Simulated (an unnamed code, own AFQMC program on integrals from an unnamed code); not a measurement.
**AlH₄ (quartet): quantum Monte Carlo beside coupled cluster, cc-pVDZ**

How near does AFQMC come to the top of the ladder for AlH₄ (quartet)?

Method: cc-pVDZ, frozen cores; program: unnamed code, Gaussian basis, and an in-house AFQMC program on its integrals; all values are calculated.

Plan: PBE (unrestricted); r2SCAN (unrestricted); PBE0 (unrestricted); B3LYP (unrestricted); wB97M-V (unrestricted); B2PLYP (unrestricted); CCSD(T) on UHF; CCSDT(Q) on UHF; Phaseless AFQMC, CISD trial on UHF; Phaseless AFQMC, single-determinant trial on UHF; Free-projection AFQMC, CISD trial on UHF; Phaseless AFQMC, single-determinant trial on UHF; Phaseless AFQMC, CISD trial on UHF.

## Step 1: What is computed

The geometry is a PBE0/def2-TZVP stationary point (not a proven minimum) of the parent state, kept for this charge and spin.

5 atoms, charge 0, spin multiplicity 4.

Atoms are counted from 1 here; the program's logs count them from 0.

Bond lengths: Al1–H4 1.595 Å, Al1–H5 1.595 Å, H2–H3 0.766 Å. Angles: H4–Al1–H5 120.0°.

Coordinates:

```xyz
5
AlH4
Al   -0.0599    0.0001   -0.1328
H     0.4487    0.0018    1.9858
H    -0.3171   -0.0089    1.9564
H     0.7333    1.3833   -0.1888
H     0.7376   -1.3801   -0.1993
```

## Step 2: PBE (unrestricted)

File in.yaml:

```yaml
crystal:
  periodic: [false, false, false]
  atoms:
    - {symbol: Al, position_ang: [-0.059867, 0.000147, -0.132768]}
    - {symbol: H, position_ang: [0.448722, 0.001802, 1.985772]}
    - {symbol: H, position_ang: [-0.317066, -0.008906, 1.956389]}
    - {symbol: H, position_ang: [0.733301, 1.383310, -0.188797]}
    - {symbol: H, position_ang: [0.737612, -1.380129, -0.199290]}
basis:
  gaussian: {orbitals: cc-pVDZ}
magnetization: {spin_polarized: true, initial_magnetization: 3}
hamiltonian: {xc: {name: PBE}}
output: {orbitals: {seedname: orbitals}}
```

Launch:

```bash
$ dft run in.yaml --threads 1 --pin off --events-out ev --progress --plain --max-ram 1843MiB
```

Log:

```text
Functional definition: PBE
  name "PBE"
  cite "Perdew, Burke & Ernzerhof, Phys. Rev. Lett. 77, 3865 (1996) doi:10.1103/PhysRevLett.77.3865"
  parent pbe
  parameter kappa = 0.804
  parameter beta = 0.06672455060314922
  exchange = pbe_x(kappa = kappa, mu = beta*pi^2/3)
  correlation = pbe_c(beta = beta)
485 factors; their error is unknown
mean field evaluation 1: about -6649.4119 eV, gradient 6.3e0 eV
mean field evaluation 2: about -6649.7323 eV, gradient 3.2e0 eV
mean field evaluation 4: about -6649.8451 eV, gradient 2.9e-1 eV
mean field evaluation 8: about -6649.8257 eV, gradient 1.3e-2 eV
mean field evaluation 16: about -6647.5809 eV, gradient 5.3e0 eV
mean field -6649.82566974 eV, -244.3765859493 hartree, gradient 3.6e-5 eV, S^2 3.755128; 0 other end points of the search recorded, 0 dependent functions left out
reference -6649.82571432 eV, -244.3765875877 hartree; 10, 7 occupied and 28, 31 virtual orbitals, 485 factors
Total energy: -6649.82571432 eV, -244.3765875877 hartree
```

Wall time 0.39 s (1 thread of Intel Xeon 6975P-C (Granite Rapids), shared host).

From the report: ⟨S²⟩ of the determinant 3.755 (pure quartet: 3.75).

## Step 3: r2SCAN (unrestricted)

Edit in.yaml of step 2 so:

```diff
@@ -11,3 +11,2 @@
 magnetization: {spin_polarized: true, initial_magnetization: 3}
-hamiltonian: {xc: {name: PBE}}
-output: {orbitals: {seedname: orbitals}}
+hamiltonian: {xc: {name: r2SCAN}}
```

The command is unchanged.

Log:

```text
Functional definition: r2SCAN
  name "r2SCAN"
  cite "Furness, Kaplan, Ning, Perdew & Sun, J. Phys. Chem. Lett. 11, 8208 (2020) doi:10.1021/acs.jpclett.0c02405"
  cite "Furness, Kaplan, Ning, Perdew & Sun, J. Phys. Chem. Lett. 11, 9248 (2020) doi:10.1021/acs.jpclett.0c03077"
  parent r2scan
  parameter k0 = 0.174
  parameter k1 = 0.065
  parameter a1 = 4.9479
  exchange = r2scan_x(k0 = k0, k1 = k1, a1 = a1)
  correlation = r2scan_c
485 factors; their error is unknown
mean field evaluation 1: about -6652.6999 eV, gradient 5.5e0 eV
mean field evaluation 2: about -6653.0124 eV, gradient 2.4e0 eV
mean field evaluation 4: about -6653.0781 eV, gradient 2.8e-1 eV
mean field evaluation 8: about -6653.0604 eV, gradient 1.4e-2 eV
mean field -6653.06038256 eV, -244.4954594529 hartree, gradient 5.3e-5 eV, S^2 3.762257; 0 other end points of the search recorded, 0 dependent functions left out
reference -6653.06039866 eV, -244.4954600446 hartree; 10, 7 occupied and 28, 31 virtual orbitals, 485 factors
Total energy: -6653.06039866 eV, -244.4954600446 hartree
```

It took 0.78 s on 1 thread of Intel Xeon 6975P-C (Granite Rapids), shared host.

From the report: ⟨S²⟩ of the determinant 3.762 (pure quartet: 3.75).

## Step 4: PBE0 (unrestricted)

Edit in.yaml of step 3 so:

```diff
@@ -11,2 +11,3 @@
 magnetization: {spin_polarized: true, initial_magnetization: 3}
-hamiltonian: {xc: {name: r2SCAN}}
+hamiltonian: {xc: {name: PBE0}}
+output: {orbitals: {seedname: orbitals}}
```

Same command.

Log:

```text
Functional definition: PBE0
  name "PBE0"
  cite "Adamo & Barone, J. Chem. Phys. 110, 6158 (1999) doi:10.1063/1.478522"
  cite "Perdew, Burke & Ernzerhof, Phys. Rev. Lett. 77, 3865 (1996) doi:10.1103/PhysRevLett.77.3865"
  parent pbe
  parameter a = 0.25
  parameter kappa = 0.804
  parameter beta = 0.06672455060314922
  exchange = (1 - a)*pbe_x(kappa = kappa, mu = beta*pi^2/3) + a*exact_x
  correlation = pbe_c(beta = beta)
350 factors; integrals over basis functions are off by at most 1.6e-3 eV
mean field evaluation 1: about -6650.1566 eV, gradient 4.4e0 eV
mean field evaluation 2: about -6650.3983 eV, gradient 1.4e0 eV
mean field evaluation 4: about -6650.4855 eV, gradient 4.1e-1 eV
mean field evaluation 8: about -6650.4895 eV, gradient 4.6e-2 eV
mean field evaluation 16: about -6650.4896 eV, gradient 1.5e-4 eV
mean field -6650.48959591 eV, -244.4009847858 hartree, gradient 5.3e-5 eV, S^2 3.761176; 0 other end points of the search recorded, 0 dependent functions left out
reference -6650.48962915 eV, -244.4009860076 hartree; 10, 7 occupied and 28, 31 virtual orbitals, 350 factors
Total energy: -6650.48962915 eV, -244.4009860076 hartree
```

Run time: 0.6 s. Hardware: 1 thread of Intel Xeon 6975P-C (Granite Rapids), shared host.

From the report: ⟨S²⟩ of the determinant 3.761 (pure quartet: 3.75).

## Step 5: B3LYP (unrestricted)

Edit in.yaml of step 4 so:

```diff
@@ -11,3 +11,2 @@
 magnetization: {spin_polarized: true, initial_magnetization: 3}
-hamiltonian: {xc: {name: PBE0}}
-output: {orbitals: {seedname: orbitals}}
+hamiltonian: {xc: {name: B3LYP}}
```

The command is unchanged.

Log (excerpt; [...] marks lines left out):

```text
Functional definition: B3LYP
  name "B3LYP"
  cite "Stephens, Devlin, Chabalowski & Frisch, J. Phys. Chem. 98, 11623 (1994) doi:10.1021/j100096a001"
  cite "Becke, Phys. Rev. A 38, 3098 (1988) doi:10.1103/PhysRevA.38.3098"
  cite "Lee, Yang & Parr, Phys. Rev. B 37, 785 (1988) doi:10.1103/PhysRevB.37.785"
  cite "Vosko, Wilk & Nusair, Can. J. Phys. 58, 1200 (1980) doi:10.1139/p80-159"
[...]
350 factors; integrals over basis functions are off by at most 1.6e-3 eV
[...]
mean field -6654.42636270 eV, -244.5456582969 hartree, gradient 3.0e-5 eV, S^2 3.759744; 0 other end points of the search recorded, 0 dependent functions left out
reference -6654.42659003 eV, -244.5456666512 hartree; 10, 7 occupied and 28, 31 virtual orbitals, 350 factors
Total energy: -6654.42659003 eV, -244.5456666512 hartree
```

It took 0.57 s on 1 thread of Intel Xeon 6975P-C (Granite Rapids), shared host.

From the report: ⟨S²⟩ of the determinant 3.760 (pure quartet: 3.75).

## Step 6: wB97M-V (unrestricted)

Edit in.yaml of step 5 so:

```diff
@@ -11,2 +11,3 @@
 magnetization: {spin_polarized: true, initial_magnetization: 3}
-hamiltonian: {xc: {name: B3LYP}}
+hamiltonian: {xc: {name: wB97M-V}}
+output: {orbitals: {seedname: orbitals}}
```

The command is unchanged.

Log (excerpt; [...] marks lines left out):

```text
Functional definition: wB97M-V
  name "wB97M-V"
  cite "Mardirossian & Head-Gordon, J. Chem. Phys. 144, 214110 (2016) doi:10.1063/1.4952647"
  cite "Becke, J. Chem. Phys. 107, 8554 (1997) doi:10.1063/1.475007"
  cite "Vydrov & Van Voorhis, J. Chem. Phys. 133, 244103 (2010) doi:10.1063/1.3521275"
  # Of w^i u^j: cxij and so on, Table III.
[...]
  gx(w, u) = 1 - cx + cx01*u + cx10*w
  gss(w, u) = css00 + css04*u^4 + css10*w + css20*w^2 + css43*w^4*u^3
  gos(w, u) = cos00 + cos10*w + (cos20 + cos21*u)*w^2 + (cos60 + cos61*u)*w^6
[...]
      + integral(e_c_pw_mod_opposite_spin*gos(b97_w_opposite, b97_u_opposite)) + vv10(b, c)
350 factors; integrals over basis functions are off by at most 1.6e-3 eV
146 factors; integrals over basis functions are off by at most 1.4e-5 eV
[...]
mean field -6652.13695819 eV, -244.4615242332 hartree, gradient 5.5e-5 eV, S^2 3.761256; 2 other end points of the search recorded, 0 dependent functions left out
reference -6652.13699959 eV, -244.4615257546 hartree; 10, 7 occupied and 28, 31 virtual orbitals, 350 factors
Total energy: -6652.13699959 eV, -244.4615257546 hartree
```

Run time: 2.3 s. Hardware: 1 thread of Intel Xeon 6975P-C (Granite Rapids), shared host.

From the report: ⟨S²⟩ of the determinant 3.761 (pure quartet: 3.75).

## Step 7: B2PLYP (unrestricted)

Edit in.yaml of step 6 so:

```diff
@@ -11,3 +11,3 @@
 magnetization: {spin_polarized: true, initial_magnetization: 3}
-hamiltonian: {xc: {name: wB97M-V}}
-output: {orbitals: {seedname: orbitals}}
+hamiltonian: {xc: {name: B2PLYP}}
+correlation: {electrons: outside_noble_gas}
```

Same command.

Log (excerpt; [...] marks lines left out):

```text
Functional definition: B2PLYP
  name "B2PLYP"
  cite "Grimme, J. Chem. Phys. 124, 034108 (2006) doi:10.1063/1.2148954"
  cite "Becke, Phys. Rev. A 38, 3098 (1988) doi:10.1103/PhysRevA.38.3098"
  cite "Lee, Yang & Parr, Phys. Rev. B 37, 785 (1988) doi:10.1103/PhysRevB.37.785"
[...]
350 factors; integrals over basis functions are off by at most 1.6e-3 eV
[...]
mean field -6649.20092727 eV, -244.3536270868 hartree, gradient 9.9e-6 eV, S^2 3.772356; 2 other end points of the search recorded, 0 dependent functions left out
5 core orbitals not correlated: weight in the atoms' cores, before any rotation towards them, 1.000 or more for the frozen orbitals, at most 0.000 for the correlated occupied ones
reference -6649.20107012 eV, -244.3536323366 hartree; 5, 2 occupied and 28, 31 virtual orbitals, 350 factors
second order -2.77784232 eV of doubles, -0.00000000 eV of singles
Total energy: -6649.95108755 eV, -244.3811949687 hartree
```

Run time: 0.69 s. Hardware: 1 thread of Intel Xeon 6975P-C (Granite Rapids), shared host.

From the report: ⟨S²⟩ of the determinant 3.772 (pure quartet: 3.75).

## Step 8: CCSD(T) on UHF

Edit in.yaml of step 7 so:

```diff
@@ -11,3 +11,2 @@
 magnetization: {spin_polarized: true, initial_magnetization: 3}
-hamiltonian: {xc: {name: B2PLYP}}
-correlation: {electrons: outside_noble_gas}
+correlation: {method: ccsd_t, electrons: outside_noble_gas, hamiltonian_folder: ham}
```

Launched as before.

Log (excerpt; [...] marks lines left out):

```text
Functional definition: HF
  name "HF"
  cite "Fock, Z. Phys. 61, 126 (1930) doi:10.1007/BF01340294"
  parent pbe
[...]
350 factors; integrals over basis functions are off by at most 1.6e-3 eV
[...]
mean field -6638.09111289 eV, -243.9453489390 hartree, gradient 2.8e-6 eV, S^2 3.773125; 10 other end points of the search recorded, 0 dependent functions left out
determinant -6638.09111289 eV, -243.9453489390 hartree, with singles and doubles -6640.97658919 eV, -244.0513882370 hartree
determinant -6638.08951477 eV, -243.9452902091 hartree, with singles and doubles -6640.97682328 eV, -244.0513968396 hartree
determinant -6638.06266518 eV, -243.9443035047 hartree, with singles and doubles -6641.00742310 eV, -244.0525213624 hartree
determinant -6635.99159115 eV, -243.8681929380 hartree, with singles and doubles -6638.90194837 eV, -243.9751465933 hartree
[...]
determinant -6638.09111289 eV, -243.9453489390 hartree, with singles and doubles -6640.98209115 eV, -244.0515904303 hartree
determinant -6638.08951477 eV, -243.9452902091 hartree, with singles and doubles -6640.98229364 eV, -244.0515978716 hartree
determinant -6638.06266518 eV, -243.9443035047 hartree, with singles and doubles -6641.01090767 eV, -244.0526494180 hartree
5 core orbitals not correlated: weight in the atoms' cores, before any rotation towards them, 1.000 or more for the frozen orbitals, at most 0.000 for the correlated occupied ones
reference -6638.06266518 eV, -243.9443035047 hartree; 5, 2 occupied and 28, 31 virtual orbitals, 350 factors
second order -2.10910180 eV of doubles, -0.00000000 eV of singles
cycle   1  -2.57145681 eV  change   -5.4e-1 eV  update   7.3e-2
[...]
cycle  13  -2.94824239 eV  change   -4.6e-6 eV  update   6.4e-6
perturbative correction -0.06474242 eV, -0.0023792401 hartree
WARN: these amplitudes may be one of several solutions (largest doubles amplitude 0.10, level shift 1.01 eV)
Total energy: -6641.07564998 eV, -244.0550286542 hartree
```

Run time: 1.4 s. Hardware: 1 thread of Intel Xeon 6975P-C (Granite Rapids), shared host.

From the report: ⟨S²⟩ of the determinant 3.803 (pure quartet: 3.75); correlation -3.0130 eV; T1 0.032; largest double amplitude 0.10. The report flags that the cluster equations may have other roots.

This run also writes the integrals to the folder ham.

## Step 9: CCSDT(Q) on UHF

Edit in.yaml of step 8 so:

```diff
@@ -11,2 +11,2 @@
 magnetization: {spin_polarized: true, initial_magnetization: 3}
-correlation: {method: ccsd_t, electrons: outside_noble_gas, hamiltonian_folder: ham}
+correlation: {method: ccsdt_q, electrons: outside_noble_gas}
```

Launched as before.

Log (excerpt; [...] marks lines left out):

```text
Functional definition: HF
  name "HF"
  cite "Fock, Z. Phys. 61, 126 (1930) doi:10.1007/BF01340294"
  parent pbe
[...]
704 factors; integrals over basis functions are off by at most 2.1e-7 eV
[...]
mean field -6638.09117214 eV, -243.9453511162 hartree, gradient 2.8e-6 eV, S^2 3.773124; 10 other end points of the search recorded, 0 dependent functions left out
determinant -6638.09117214 eV, -243.9453511162 hartree, with singles and doubles -6640.97662351 eV, -244.0513894985 hartree
determinant -6638.08957406 eV, -243.9452923881 hartree, with singles and doubles -6640.97685874 eV, -244.0513981431 hartree
determinant -6638.06272191 eV, -243.9443055896 hartree, with singles and doubles -6641.00746240 eV, -244.0525228065 hartree
determinant -6635.99167496 eV, -243.8681960180 hartree, with singles and doubles -6638.90200786 eV, -243.9751487796 hartree
[...]
determinant -6638.09117214 eV, -243.9453511162 hartree, with singles and doubles -6640.98212637 eV, -244.0515917246 hartree
determinant -6638.08957406 eV, -243.9452923881 hartree, with singles and doubles -6640.98232933 eV, -244.0515991835 hartree
determinant -6638.06272191 eV, -243.9443055896 hartree, with singles and doubles -6641.01094483 eV, -244.0526507834 hartree
5 core orbitals not correlated: weight in the atoms' cores, before any rotation towards them, 1.000 or more for the frozen orbitals, at most 0.000 for the correlated occupied ones
reference -6638.06272191 eV, -243.9443055896 hartree; 5, 2 occupied and 28, 31 virtual orbitals, 704 factors
second order -2.10911341 eV of doubles, -0.00000000 eV of singles
cycle   1  -2.57144191 eV  change   -5.4e-1 eV  update   7.5e-2
[...]
cycle  18  -3.03452076 eV  change    7.9e-7 eV  update   6.6e-7
perturbative correction -0.00257379 eV, -0.0000945850 hartree
WARN: these amplitudes may be one of several solutions (largest doubles amplitude 0.12, level shift 1.01 eV)
Total energy: -6641.09981645 eV, -244.0559167555 hartree
```

Run time: 4.8 s. Hardware: 1 thread of Intel Xeon 6975P-C (Granite Rapids), shared host.

From the report: ⟨S²⟩ of the determinant 3.803 (pure quartet: 3.75); correlation -3.0371 eV; T1 0.032; largest double amplitude 0.12. The report flags that the cluster equations may have other roots.

## Step 10: Phaseless AFQMC, CISD trial on UHF

It reads the integrals that the CCSD(T) run on this determinant wrote.

Launch:

```bash
$ afqmc ham --method phaseless --trial cisd --walkers 60 --populations 1 --least-time 40 --time-step 0.005 --steps-per-block 50 --equilibration-blocks 28 --max-blocks 300 --target-error 0.00032 --factor-cut 1e-05 --start spin_pure --seed 9349 --release-times 0.24,0.51,0.99,1.62,2.4 --release-step 0.03 --release-every 4 --taylor-order 6
```

Log:

```text
orbitals 33  electrons 5 2  factors 239 of 350
reference energy -243.94430350 Eh
CCSD correlation -0.10834584 Eh in 15 cycles, weight of the determinant in the CISD state 0.8963
energy of the start -244.051859 Eh
 block  time / (1/Eh)  mean weight  energy / Eh
     1     0.250  0.9993  -244.051585
     2     0.500  1.0003  -244.052045
     3     0.750  1.0010  -244.052630
     4     1.000  0.9992  -244.052741
     5     1.250  0.9992  -244.053857
     6     1.500  1.0003  -244.054307
     7     1.750  1.0007  -244.054752
     8     2.000  0.9976  -244.055078
     9     2.250  1.0003  -244.055300
    10     2.500  1.0014  -244.055250
    13     3.250  1.0012  -244.054189
    17     4.250  0.9987  -244.057429
    21     5.250  1.0007  -244.055804
    25     6.250  0.9995  -244.054521
    29     7.250  0.9999  -244.054156
    33     8.250  0.9980  -244.054967
    37     9.250  1.0006  -244.055021
    41    10.250  1.0000  -244.054148
    45    11.250  1.0000  -244.054615
    49    12.250  0.9991  -244.053923
    53    13.250  0.9981  -244.054379
    57    14.250  1.0000  -244.054228
    61    15.250  0.9995  -244.054597
    65    16.250  1.0001  -244.055185
    69    17.250  1.0023  -244.055917
    73    18.250  1.0005  -244.056478
    77    19.250  1.0000  -244.055293
    81    20.250  0.9997  -244.055378
    85    21.250  0.9987  -244.055995
    89    22.250  0.9999  -244.055543
    93    23.250  0.9984  -244.055058
    97    24.250  1.0001  -244.060930
   101    25.250  0.9983  -244.053084
   105    26.250  1.0000  -244.054788
   109    27.250  0.9995  -244.053793
   113    28.250  1.0006  -244.053287
   117    29.250  0.9985  -244.057673
   121    30.250  0.9997  -244.054472
   125    31.250  1.0008  -244.054751
   129    32.250  1.0002  -244.055388
   133    33.250  1.0000  -244.058111
   137    34.250  1.0011  -244.055222
   141    35.250  1.0009  -244.055550
   145    36.250  0.9983  -244.053206
   149    37.250  1.0012  -244.053198
   153    38.250  1.0005  -244.055106
   157    39.250  0.9995  -244.055062
   161    40.250  1.0001  -244.053242
   165    41.250  0.9997  -244.054556
   169    42.250  0.9992  -244.054391
   173    43.250  0.9989  -244.056498
   177    44.250  0.9989  -244.055649
   181    45.250  1.0002  -244.057760
   185    46.250  1.0005  -244.053567
blocks merged  error / Eh  count
     1  0.000126  160
     2  0.000151  80
     4  0.000177  40
     8  0.000215  20
    16  0.000254  10
released: time / (1/Eh)  energy / Eh  error  mean overlap
  0.24  -244.054940  0.000231  0.9981
  0.51  -244.055155  0.000251  0.9978
  0.99  -244.055493  0.000263  0.9941
  1.62  -244.055802  0.000262  1.0018
  2.40  -244.055648  0.000271  0.9949
energy -244.055208 +/- 0.000215 Eh
```

Energy -6641.0805 ± 0.0058 eV. Caveats: constraint bias not in the error; other roots.

## Step 11: Phaseless AFQMC, single-determinant trial on UHF

It reads the integrals that the CCSD(T) run on this determinant wrote.

Launch:

```bash
$ afqmc ham --method phaseless --trial hf --walkers 120 --populations 1 --least-time 40 --time-step 0.005 --steps-per-block 20 --equilibration-blocks 112 --max-blocks 600 --target-error 0.0009600000000000001 --factor-cut 1e-05 --start spin_pure --seed 5207 --taylor-order 6
```

Log:

```text
orbitals 33  electrons 5 2  factors 239 of 350
reference energy -243.94430350 Eh
CCSD correlation -0.10834584 Eh in 15 cycles, weight of the determinant in the CISD state 0.8963
energy of the start -243.945176 Eh
 block  time / (1/Eh)  mean weight  energy / Eh
     1     0.100  1.0003  -243.962708
     2     0.200  0.9999  -243.976579
     3     0.300  1.0000  -243.989163
     4     0.400  1.0012  -243.996730
     5     0.500  1.0014  -244.002766
     6     0.600  0.9988  -244.008362
     7     0.700  0.9999  -244.016220
     8     0.800  0.9998  -244.019092
     9     0.900  1.0006  -244.024234
    10     1.000  1.0013  -244.024895
    13     1.300  1.0006  -244.029574
    25     2.500  0.9987  -244.044374
    37     3.700  1.0003  -244.037837
    49     4.900  1.0004  -244.045469
    61     6.100  1.0001  -244.047264
    73     7.300  1.0013  -244.057727
    85     8.500  1.0001  -244.045846
    97     9.700  1.0000  -244.041886
   109    10.900  1.0001  -244.041068
   121    12.100  1.0000  -244.045063
   133    13.300  1.0004  -244.053607
   145    14.500  0.9996  -244.048335
   157    15.700  0.9997  -244.051590
   169    16.900  0.9992  -244.055024
   181    18.100  1.0018  -244.054910
   193    19.300  0.9997  -244.049422
   205    20.500  0.9993  -244.038193
   217    21.700  0.9988  -244.047136
   229    22.900  1.0010  -244.040735
   241    24.100  1.0011  -244.049102
   253    25.300  0.9992  -244.036300
   265    26.500  0.9994  -244.062873
   277    27.700  0.9994  -244.053410
   289    28.900  1.0001  -244.042122
   301    30.100  0.9991  -244.051042
   313    31.300  0.9996  -244.045558
   325    32.500  0.9998  -244.040909
   337    33.700  1.0006  -244.054156
   349    34.900  0.9996  -244.050752
   361    36.100  0.9985  -244.059431
   373    37.300  1.0016  -244.043769
   385    38.500  1.0003  -244.037991
   397    39.700  0.9988  -244.042714
   409    40.900  0.9994  -244.051983
   421    42.100  1.0004  -244.052535
   433    43.300  1.0004  -244.053606
   445    44.500  0.9991  -244.052367
   457    45.700  0.9994  -244.047720
   469    46.900  0.9994  -244.056413
   481    48.100  1.0004  -244.039409
   493    49.300  0.9997  -244.045216
   505    50.500  0.9999  -244.045725
blocks merged  error / Eh  count
     1  0.000330  400
     2  0.000437  200
     4  0.000580  100
     8  0.000760  50
    16  0.000911  25
    32  0.001110  12
energy -244.048991 +/- 0.000911 Eh
```

Energy -6640.9113 ± 0.0248 eV. Caveats: constraint bias not in the error; other roots. The error still grows with block length (0.0207 to 0.0302 eV), so the bar may be too small.

[end of part 1 of 2]
